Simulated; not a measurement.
# S₂F (sextet): one geometry, many settings

What do other methods and options give for S₂F (sextet) at this geometry, and how long do they take?

Computed with an electronic-structure code, Gaussian basis. Level: the settings change from run to run.

32 further runs of the same task are left out: 16 that didn't finish, 16 set aside as unsound or not needed.

**1. The system**

The geometry is a PBE0/def2-TZVP stationary point (not a proven minimum) of the parent state, kept for this charge and spin.

3 atoms, charge 0, spin multiplicity 6.

Atoms are counted from 1 here; the program's logs count them from 0.

Bond lengths: F1–S2 1.740 Å, S2–S3 1.950 Å. Angles: F1–S2–S3 180.0°.

**2. MP2 on UHF/cc-pVDZ**

File in.yaml:

```yaml
crystal:
  periodic: [false, false, false]
  atoms:
    - {symbol: F, position_ang: [0.000000, 0.000000, 1.810100]}
    - {symbol: S, position_ang: [0.000000, 0.000000, 0.070000]}
    - {symbol: S, position_ang: [0.000000, 0.000000, -1.880100]}
basis:
  gaussian: {orbitals: cc-pVDZ}
magnetization: {spin_polarized: true, initial_magnetization: 5}
correlation: {method: mp2, electrons: outside_noble_gas}
```

Command:

```console
$ dft run in.yaml --threads 1 --pin off --events-out ev --progress --plain --max-ram 2393MiB
```

The program printed:

```text
Functional definition: HF
  name "HF"
  cite "Fock, Z. Phys. 61, 126 (1930) doi:10.1007/BF01340294"
  parent pbe
  exchange = exact_x
  correlation = 0
519 factors; integrals over basis functions are off by at most 5.9e-4 eV
mean field evaluation 1: about -24328.4453 eV, gradient 1.2e1 eV
mean field evaluation 2: about -24328.5922 eV, gradient 1.2e1 eV
mean field evaluation 4: about -24329.8273 eV, gradient 3.6e0 eV
mean field evaluation 8: about -24330.0335 eV, gradient 9.2e-1 eV
mean field evaluation 16: about -24330.0654 eV, gradient 2.2e-6 eV
mean field evaluation 32: about -24326.7996 eV, gradient 2.4e0 eV
mean field evaluation 64: about -24327.7223 eV, gradient 1.5e0 eV
mean field evaluation 96: about -24326.9377 eV, gradient 2.1e-3 eV
mean field evaluation 128: about -24329.8930 eV, gradient 9.1e-1 eV
mean field -24330.06544392 eV, -894.1134135533 hartree, gradient 4.0e-6 eV, S^2 8.778136; 9 other end points of the search recorded, 0 dependent functions left out
11 core orbitals not correlated: weight in the atoms' cores, before any rotation towards them, 1.000 or more for the frozen orbitals, at most 0.000 for the correlated occupied ones
reference -24330.06544392 eV, -894.1134135533 hartree; 12, 7 occupied and 27, 32 virtual orbitals, 519 factors
second order -10.57492713 eV of doubles, -0.00000000 eV of singles
Total energy: -24340.64037105 eV, -894.5020349573 hartree
```

Wall time 2.6 s (1 thread of Arm Neoverse V1, shared host).

From the report: ⟨S²⟩ of the determinant 8.778 (pure sextet: 8.75).

**3. CASSCF(5,6)/cc-pVDZ**

Changes to in.yaml since step 2:

```diff
@@ -8,3 +8,5 @@
   gaussian: {orbitals: cc-pVDZ}
-magnetization: {spin_polarized: true, initial_magnetization: 5}
-correlation: {method: mp2, electrons: outside_noble_gas}
+magnetization: {spin_polarized: false, initial_magnetization: 5}
+correlation: {active_space: {window: {electrons: 5, orbitals: 6}}}
+scf: {lower_state_search: light}
+output: {forces: true}
```

Launched as before.

The program printed, shortened:

```text
Functional definition: HF
  name "HF"
  cite "Fock, Z. Phys. 61, 126 (1930) doi:10.1007/BF01340294"
  parent pbe
[...]
519 factors; integrals over basis functions are off by at most 5.9e-4 eV
[...]
mean field -24329.65110023 eV, -894.0981867035 hartree, gradient 1.7e-6 eV, S^2 8.750000; 6 other end points of the search recorded, 0 dependent functions left out
reference -24329.65110023 eV, -894.0981867035 hartree; 23, 18 occupied and 27, 32 virtual orbitals, 519 factors
state -24329.65110023 eV, -894.0981867035 hartree
[...]
Total energy: -24329.65110023 eV, -894.0981867035 hartree
Atom 0 at     0.000000     0.000000     1.810100 Å, force     0.000000     0.000000     6.091875 eV/Å
Atom 1 at     0.000000     0.000000     0.070000 Å, force    -0.000000    -0.000000     7.206783 eV/Å
Atom 2 at     0.000000     0.000000    -1.880100 Å, force     0.000000    -0.000000   -13.298658 eV/Å
Dipole moment:    -0.000000     0.000000    -0.183126 e Å
```

It took 7 s on 1 thread of Arm Neoverse V1, shared host.

From the report: 6 determinants; active occupations 1.00, 1.00, 1.00, 1.00, 1.00, 0.00. With so small a space the active step adds no correlation: the energy is the mean field's.

**4. MRCISD+Q(11,8)/6-31G**

File in.yaml:

```yaml
crystal:
  periodic: [false, false, false]
  atoms:
    - {symbol: F, position_ang: [0.000000, 0.000000, 1.810100]}
    - {symbol: S, position_ang: [0.000000, 0.000000, 0.070000]}
    - {symbol: S, position_ang: [0.000000, 0.000000, -1.880100]}
basis:
  gaussian: {orbitals: 6-31G}
magnetization: {spin_polarized: false, initial_magnetization: 5}
correlation: {method: fic_mrcisd_q, electrons: valence, active_space: {window: {electrons: 11, orbitals: 8}, states: [{multiplicity: 6, weights: [1, 1, 1]}], root: 2}}
accuracy: high
```

The command is unchanged.

The program printed:

```text
Functional definition: HF
  name "HF"
  cite "Fock, Z. Phys. 61, 126 (1930) doi:10.1007/BF01340294"
  parent pbe
  exchange = exact_x
  correlation = 0
665 factors; integrals over basis functions are off by at most 4.6e-9 eV
mean field evaluation 1: about -24323.3575 eV, gradient 2.4e1 eV
mean field evaluation 2: about -24323.3834 eV, gradient 2.4e1 eV
mean field evaluation 4: about -24325.9053 eV, gradient 4.7e0 eV
mean field evaluation 8: about -24326.1945 eV, gradient 5.1e-1 eV
mean field evaluation 16: about -24326.1949 eV, gradient 2.0e-7 eV
mean field evaluation 32: about -24326.1953 eV, gradient 6.7e-2 eV
mean field evaluation 64: about -24322.1221 eV, gradient 9.4e-1 eV
mean field evaluation 96: about -24323.2494 eV, gradient 2.6e0 eV
mean field -24326.19486392 eV, -893.9711723618 hartree, gradient 2.2e-8 eV, S^2 8.750000; 10 other end points of the search recorded, 0 dependent functions left out
reference -24326.19486392 eV, -893.9711723618 hartree; 23, 18 occupied and 12, 17 virtual orbitals, 665 factors
state -24326.56326638 eV, -893.9847109026 hartree
state -24326.44336687 eV, -893.9803046770 hartree
state -24324.11697796 eV, -893.8948114615 hartree
contracted CI cycle   1: correlation 0.00000000 eV, 0.0000000000 hartree, residual 2.11e1 eV
contracted CI cycle   2: correlation -4.46575267 eV, -0.1641133835 hartree, residual 3.63e0 eV
contracted CI cycle   3: correlation -4.66733429 eV, -0.1715213714 hartree, residual 9.59e-1 eV
contracted CI cycle   4: correlation -4.68370975 eV, -0.1721231587 hartree, residual 3.03e-1 eV
contracted CI cycle   5: correlation -4.68619191 eV, -0.1722143764 hartree, residual 1.62e-1 eV
contracted CI cycle   6: correlation -4.68676782 eV, -0.1722355407 hartree, residual 6.45e-2 eV
contracted CI cycle   7: correlation -4.68684154 eV, -0.1722382497 hartree, residual 2.04e-2 eV
contracted CI cycle   8: correlation -4.68684930 eV, -0.1722385348 hartree, residual 7.07e-3 eV
contracted CI cycle   9: correlation -4.68685021 eV, -0.1722385685 hartree, residual 2.35e-3 eV
contracted CI cycle  10: correlation -4.68685032 eV, -0.1722385722 hartree, residual 8.38e-4 eV
contracted CI cycle  11: correlation -4.68685033 eV, -0.1722385727 hartree, residual 3.36e-4 eV
contracted CI cycle  12: correlation -4.68685033 eV, -0.1722385728 hartree, residual 1.33e-4 eV
contracted CI cycle  13: correlation -4.68685033 eV, -0.1722385728 hartree, residual 5.55e-5 eV
contracted CI cycle  14: correlation -4.68685033 eV, -0.1722385728 hartree, residual 1.57e-5 eV
contracted CI cycle  15: correlation -4.68685033 eV, -0.1722385728 hartree, residual 4.43e-6 eV
contracted CI cycle  16: correlation -4.68685033 eV, -0.1722385728 hartree, residual 1.28e-6 eV
state -24326.56326638 eV, -893.9847109026 hartree; corrected -24331.59315944 eV, -894.1695560633 hartree
contracted CI cycle   1: correlation 0.00000000 eV, 0.0000000000 hartree, residual 2.11e1 eV
contracted CI cycle   2: correlation -4.45858596 eV, -0.1638500118 hartree, residual 3.67e0 eV
contracted CI cycle   3: correlation -4.67545380 eV, -0.1718197581 hartree, residual 1.08e0 eV
contracted CI cycle   4: correlation -4.70144600 eV, -0.1727749539 hartree, residual 4.60e-1 eV
contracted CI cycle   5: correlation -4.70849495 eV, -0.1730339980 hartree, residual 2.98e-1 eV
contracted CI cycle   6: correlation -4.71029642 eV, -0.1731002008 hartree, residual 1.04e-1 eV
contracted CI cycle   7: correlation -4.71050638 eV, -0.1731079165 hartree, residual 3.77e-2 eV
contracted CI cycle   8: correlation -4.71053705 eV, -0.1731090436 hartree, residual 1.57e-2 eV
contracted CI cycle   9: correlation -4.71054264 eV, -0.1731092493 hartree, residual 6.52e-3 eV
contracted CI cycle  10: correlation -4.71054358 eV, -0.1731092835 hartree, residual 2.58e-3 eV
contracted CI cycle  11: correlation -4.71054371 eV, -0.1731092883 hartree, residual 1.01e-3 eV
contracted CI cycle  12: correlation -4.71054373 eV, -0.1731092891 hartree, residual 3.46e-4 eV
contracted CI cycle  13: correlation -4.71054373 eV, -0.1731092892 hartree, residual 1.34e-4 eV
contracted CI cycle  14: correlation -4.71054373 eV, -0.1731092892 hartree, residual 6.14e-5 eV
contracted CI cycle  15: correlation -4.71054373 eV, -0.1731092892 hartree, residual 2.58e-5 eV
contracted CI cycle  16: correlation -4.71054373 eV, -0.1731092892 hartree, residual 8.30e-6 eV
contracted CI cycle  17: correlation -4.71054373 eV, -0.1731092892 hartree, residual 2.34e-6 eV
contracted CI cycle  18: correlation -4.71054373 eV, -0.1731092892 hartree, residual 6.90e-7 eV
state -24326.44336687 eV, -893.9803046770 hartree; corrected -24331.53655511 eV, -894.1674758925 hartree
contracted CI cycle   1: correlation 0.00000000 eV, 0.0000000000 hartree, residual 2.02e1 eV
contracted CI cycle   2: correlation -4.13019529 eV, -0.1517818774 hartree, residual 3.59e0 eV
contracted CI cycle   3: correlation -4.33620572 eV, -0.1593526210 hartree, residual 1.07e0 eV
contracted CI cycle   4: correlation -4.36071407 eV, -0.1602532864 hartree, residual 4.46e-1 eV
contracted CI cycle   5: correlation -4.36900669 eV, -0.1605580345 hartree, residual 3.47e-1 eV
contracted CI cycle   6: correlation -4.37219372 eV, -0.1606751558 hartree, residual 1.62e-1 eV
contracted CI cycle   7: correlation -4.37275212 eV, -0.1606956763 hartree, residual 6.29e-2 eV
contracted CI cycle   8: correlation -4.37284872 eV, -0.1606992265 hartree, residual 2.76e-2 eV
contracted CI cycle   9: correlation -4.37286721 eV, -0.1606999058 hartree, residual 1.32e-2 eV
contracted CI cycle  10: correlation -4.37287133 eV, -0.1607000574 hartree, residual 5.42e-3 eV
contracted CI cycle  11: correlation -4.37287195 eV, -0.1607000803 hartree, residual 1.95e-3 eV
contracted CI cycle  12: correlation -4.37287203 eV, -0.1607000830 hartree, residual 5.94e-4 eV
contracted CI cycle  13: correlation -4.37287204 eV, -0.1607000833 hartree, residual 1.90e-4 eV
contracted CI cycle  14: correlation -4.37287204 eV, -0.1607000833 hartree, residual 6.89e-5 eV
contracted CI cycle  15: correlation -4.37287204 eV, -0.1607000833 hartree, residual 2.36e-5 eV
state -24324.11697796 eV, -893.8948114615 hartree; corrected -24328.83017178 eV, -894.0680181395 hartree
Total energy: -24328.83017178 eV, -894.0680181395 hartree
```

Run time: 7.5 s. Hardware: 1 thread of Arm Neoverse V1, shared host.

From the report: 18 determinants; active occupations (of the averaged states) 1.96, 1.88, 1.42, 1.35, 1.33, 1.03, 1.02, 1.01.

**5. CASSCF(13,9)/6-31G**

File in.yaml:

```yaml
crystal:
  periodic: [false, false, false]
  atoms:
    - {symbol: F, position_ang: [0.000000, 0.000000, 1.810100]}
    - {symbol: S, position_ang: [0.000000, 0.000000, 0.070000]}
    - {symbol: S, position_ang: [0.000000, 0.000000, -1.880100]}
basis:
  gaussian: {orbitals: 6-31G}
magnetization: {spin_polarized: false, initial_magnetization: 5}
correlation: {active_space: {window: {electrons: 13, orbitals: 9}, states: [{multiplicity: 6, weights: [1, 1]}], root: 0}}
accuracy: high
```

The command is unchanged.

The program printed:

```text
Functional definition: HF
  name "HF"
  cite "Fock, Z. Phys. 61, 126 (1930) doi:10.1007/BF01340294"
  parent pbe
  exchange = exact_x
  correlation = 0
665 factors; integrals over basis functions are off by at most 4.6e-9 eV
mean field evaluation 1: about -24323.3575 eV, gradient 2.4e1 eV
mean field evaluation 2: about -24323.3834 eV, gradient 2.4e1 eV
mean field evaluation 4: about -24325.9053 eV, gradient 4.7e0 eV
mean field evaluation 8: about -24326.1945 eV, gradient 5.1e-1 eV
mean field evaluation 16: about -24326.1949 eV, gradient 2.0e-7 eV
mean field evaluation 32: about -24326.1953 eV, gradient 6.7e-2 eV
mean field evaluation 64: about -24322.1221 eV, gradient 9.4e-1 eV
mean field evaluation 96: about -24323.2494 eV, gradient 2.6e0 eV
mean field -24326.19486392 eV, -893.9711723618 hartree, gradient 2.2e-8 eV, S^2 8.750000; 10 other end points of the search recorded, 0 dependent functions left out
reference -24326.19486392 eV, -893.9711723618 hartree; 23, 18 occupied and 12, 17 virtual orbitals, 665 factors
state -24326.74297691 eV, -893.9913151428 hartree
state -24326.74297691 eV, -893.9913151428 hartree
Total energy: -24326.74297691 eV, -893.9913151428 hartree
```

Run time: 2.5 s. Hardware: 1 thread of Arm Neoverse V1, shared host.

From the report: 126 determinants; active occupations (of the averaged states) 1.98, 1.98, 1.95, 1.50, 1.50, 1.05, 1.02, 1.02, 1.01.

**6. CASSCF(5,6)/cc-pVDZ**

File in.yaml:

```yaml
crystal:
  periodic: [false, false, false]
  atoms:
    - {symbol: F, position_ang: [0.000000, 0.000000, 1.810100]}
    - {symbol: S, position_ang: [0.000000, 0.000000, 0.070000]}
    - {symbol: S, position_ang: [0.000000, 0.000000, -1.880100]}
basis:
  gaussian: {orbitals: cc-pVDZ}
magnetization: {spin_polarized: false, initial_magnetization: 5}
correlation: {active_space: {window: {electrons: 5, orbitals: 6}}}
accuracy: high
```

The command is unchanged.

The program printed, shortened:

```text
Functional definition: HF
  name "HF"
  cite "Fock, Z. Phys. 61, 126 (1930) doi:10.1007/BF01340294"
  parent pbe
[...]
967 factors; integrals over basis functions are off by at most 3.8e-9 eV
[...]
mean field -24329.65133590 eV, -894.0981953643 hartree, gradient 3.1e-8 eV, S^2 8.750000; 6 other end points of the search recorded, 0 dependent functions left out
reference -24329.65133590 eV, -894.0981953643 hartree; 23, 18 occupied and 27, 32 virtual orbitals, 967 factors
state -24329.65133590 eV, -894.0981953643 hartree
Total energy: -24329.65133590 eV, -894.0981953643 hartree
```

Wall time 12 s (1 thread of Arm Neoverse V1, shared host).

From the report: 6 determinants; active occupations 1.00, 1.00, 1.00, 1.00, 1.00, 0.00. With so small a space the active step adds no correlation: the energy is the mean field's.

**7. MRCISD+Q(11,8)/6-31G**

Changes to in.yaml since step 6:

```diff
@@ -7,5 +7,4 @@
 basis:
-  gaussian: {orbitals: cc-pVDZ}
+  gaussian: {orbitals: 6-31G}
 magnetization: {spin_polarized: false, initial_magnetization: 5}
-correlation: {active_space: {window: {electrons: 5, orbitals: 6}}}
-accuracy: high
+correlation: {method: fic_mrcisd_q, electrons: outside_noble_gas, active_space: {window: {electrons: 11, orbitals: 8}, states: [{multiplicity: 6, weights: [1, 1, 1, 1]}]}}
```

Same command.

The program printed:

```text
Functional definition: HF
  name "HF"
  cite "Fock, Z. Phys. 61, 126 (1930) doi:10.1007/BF01340294"
  parent pbe
  exchange = exact_x
  correlation = 0
648 factors; integrals over basis functions are off by at most 3.5e-8 eV
mean field evaluation 1: about -24323.3640 eV, gradient 2.4e1 eV
mean field evaluation 2: about -24323.3850 eV, gradient 2.4e1 eV
mean field evaluation 4: about -24325.9044 eV, gradient 4.7e0 eV
mean field evaluation 8: about -24326.1928 eV, gradient 5.1e-1 eV
mean field evaluation 16: about -24326.1949 eV, gradient 3.0e-6 eV
mean field evaluation 32: about -24326.1949 eV, gradient 2.7e-6 eV
mean field evaluation 64: about -24326.1839 eV, gradient 5.1e-1 eV
mean field evaluation 96: about -24324.5969 eV, gradient 3.1e0 eV
mean field -24326.19486386 eV, -893.9711723596 hartree, gradient 3.0e-6 eV, S^2 8.750000; 10 other end points of the search recorded, 0 dependent functions left out
reference -24326.19486386 eV, -893.9711723596 hartree; 23, 18 occupied and 12, 17 virtual orbitals, 648 factors
state -24326.53109304 eV, -893.9835285541 hartree
state -24326.37896744 eV, -893.9779380416 hartree
state -24324.14285388 eV, -893.8957623841 hartree
state -24323.99353586 eV, -893.8902750478 hartree
contracted CI cycle   1: correlation 0.00000000 eV, 0.0000000000 hartree, residual 2.09e1 eV
contracted CI cycle   2: correlation -4.45242421 eV, -0.1636235718 hartree, residual 3.66e0 eV
contracted CI cycle   3: correlation -4.65775593 eV, -0.1711693732 hartree, residual 9.70e-1 eV
contracted CI cycle   4: correlation -4.67495859 eV, -0.1718015595 hartree, residual 2.99e-1 eV
contracted CI cycle   5: correlation -4.67733551 eV, -0.1718889097 hartree, residual 1.58e-1 eV
contracted CI cycle   6: correlation -4.67786852 eV, -0.1719084972 hartree, residual 6.07e-2 eV
contracted CI cycle   7: correlation -4.67793674 eV, -0.1719110045 hartree, residual 1.95e-2 eV
contracted CI cycle   8: correlation -4.67794399 eV, -0.1719112709 hartree, residual 7.19e-3 eV
contracted CI cycle   9: correlation -4.67794492 eV, -0.1719113050 hartree, residual 2.37e-3 eV
contracted CI cycle  10: correlation -4.67794502 eV, -0.1719113088 hartree, residual 7.66e-4 eV
state -24326.53109304 eV, -893.9835285541 hartree; corrected -24331.55492871 eV, -894.1681511100 hartree
contracted CI cycle   1: correlation 0.00000000 eV, 0.0000000000 hartree, residual 2.10e1 eV
contracted CI cycle   2: correlation -4.46133499 eV, -0.1639510369 hartree, residual 3.71e0 eV
contracted CI cycle   3: correlation -4.68260160 eV, -0.1720824346 hartree, residual 1.08e0 eV
contracted CI cycle   4: correlation -4.70926538 eV, -0.1730623108 hartree, residual 4.54e-1 eV
contracted CI cycle   5: correlation -4.71591593 eV, -0.1733067139 hartree, residual 2.91e-1 eV
contracted CI cycle   6: correlation -4.71766175 eV, -0.1733708716 hartree, residual 1.05e-1 eV
contracted CI cycle   7: correlation -4.71788782 eV, -0.1733791795 hartree, residual 3.94e-2 eV
contracted CI cycle   8: correlation -4.71792142 eV, -0.1733804143 hartree, residual 1.70e-2 eV
contracted CI cycle   9: correlation -4.71792766 eV, -0.1733806437 hartree, residual 6.70e-3 eV
contracted CI cycle  10: correlation -4.71792867 eV, -0.1733806806 hartree, residual 2.63e-3 eV
contracted CI cycle  11: correlation -4.71792881 eV, -0.1733806859 hartree, residual 1.06e-3 eV
state -24326.37896744 eV, -893.9779380416 hartree; corrected -24331.48486873 eV, -894.1655764531 hartree
contracted CI cycle   1: correlation 0.00000000 eV, 0.0000000000 hartree, residual 2.00e1 eV
contracted CI cycle   2: correlation -4.06940239 eV, -0.1495477795 hartree, residual 3.50e0 eV
contracted CI cycle   3: correlation -4.26310806 eV, -0.1566663316 hartree, residual 1.03e0 eV
contracted CI cycle   4: correlation -4.28582995 eV, -0.1575013458 hartree, residual 4.14e-1 eV
contracted CI cycle   5: correlation -4.29300212 eV, -0.1577649180 hartree, residual 3.23e-1 eV
contracted CI cycle   6: correlation -4.29581820 eV, -0.1578684072 hartree, residual 1.57e-1 eV
contracted CI cycle   7: correlation -4.29635631 eV, -0.1578881822 hartree, residual 6.30e-2 eV
contracted CI cycle   8: correlation -4.29645405 eV, -0.1578917742 hartree, residual 2.78e-2 eV
contracted CI cycle   9: correlation -4.29647299 eV, -0.1578924700 hartree, residual 1.31e-2 eV
contracted CI cycle  10: correlation -4.29647718 eV, -0.1578926240 hartree, residual 5.60e-3 eV
contracted CI cycle  11: correlation -4.29647784 eV, -0.1578926482 hartree, residual 2.01e-3 eV
contracted CI cycle  12: correlation -4.29647791 eV, -0.1578926511 hartree, residual 6.33e-4 eV
state -24324.14285388 eV, -893.8957623841 hartree; corrected -24328.76393884 eV, -894.0655841241 hartree
contracted CI cycle   1: correlation 0.00000000 eV, 0.0000000000 hartree, residual 1.98e1 eV
contracted CI cycle   2: correlation -4.14718335 eV, -0.1524061769 hartree, residual 3.27e0 eV
contracted CI cycle   3: correlation -4.31999088 eV, -0.1587567367 hartree, residual 8.36e-1 eV
contracted CI cycle   4: correlation -4.33100802 eV, -0.1591616090 hartree, residual 2.20e-1 eV
contracted CI cycle   5: correlation -4.33201485 eV, -0.1591986095 hartree, residual 7.77e-2 eV
contracted CI cycle   6: correlation -4.33216659 eV, -0.1592041859 hartree, residual 3.75e-2 eV
contracted CI cycle   7: correlation -4.33220091 eV, -0.1592054471 hartree, residual 1.78e-2 eV
contracted CI cycle   8: correlation -4.33220926 eV, -0.1592057540 hartree, residual 7.94e-3 eV
contracted CI cycle   9: correlation -4.33221084 eV, -0.1592058117 hartree, residual 3.41e-3 eV
contracted CI cycle  10: correlation -4.33221108 eV, -0.1592058207 hartree, residual 1.29e-3 eV
state -24323.99353586 eV, -893.8902750478 hartree; corrected -24328.62706295 eV, -894.0605540276 hartree
Total energy: -24330.10769981 eV, -894.1149664287 hartree
```

Run time: 7 s. Hardware: 1 thread of Arm Neoverse V1, shared host.

From the report: 18 determinants; active occupations (of the averaged states) 1.90, 1.74, 1.47, 1.47, 1.33, 1.04, 1.03, 1.02.

**8. The runs in one table**

Where basis and cores are those of an earlier UCCSDT(Q)/cc-pVDZ run (-24341.9841 eV), and the state is the same kind, the miss against it is given.

| level | correlated | functions | energy (eV) | from UCCSDT(Q) (meV) | time |
| --- | --- | --- | --- | --- | --- |
| MP2 on UHF/cc-pVDZ | outside noble gas | 50 | -24340.6404 | 1343.8 | 2.6 s |
| CASSCF(5,6)/cc-pVDZ |  | 50 | -24329.6511 | 12333.0 | 7 s |
| MRCISD+Q(11,8)/6-31G (excited root 2 of an average) | valence | 35 | -24328.8302 |  | 7.5 s |
| CASSCF(13,9)/6-31G (lowest root of an average) |  | 35 | -24326.7430 |  | 2.5 s |
| CASSCF(5,6)/cc-pVDZ |  | 50 | -24329.6513 | 12332.8 | 12 s |
| MRCISD+Q(11,8)/6-31G (mean of several states) | outside noble gas | 35 | -24330.1077 |  | 7 s |

**9. Results**

```
quantity                                                  value
    runs                                                      6
quickest  CASSCF(13,9)/6-31G (lowest root of an average), 2.5 s
 slowest                              CASSCF(5,6)/cc-pVDZ, 12 s
```

In words: Total energies in different bases, with other cores or another treatment of relativity can't be set against each other. CASSCF(5,6)/cc-pVDZ took 5 times as long as CASSCF(13,9)/6-31G (lowest root of an average); the jobs differ in more than the method. Hartree-Fock, CASSCF and CASCI lack dynamic correlation by design.
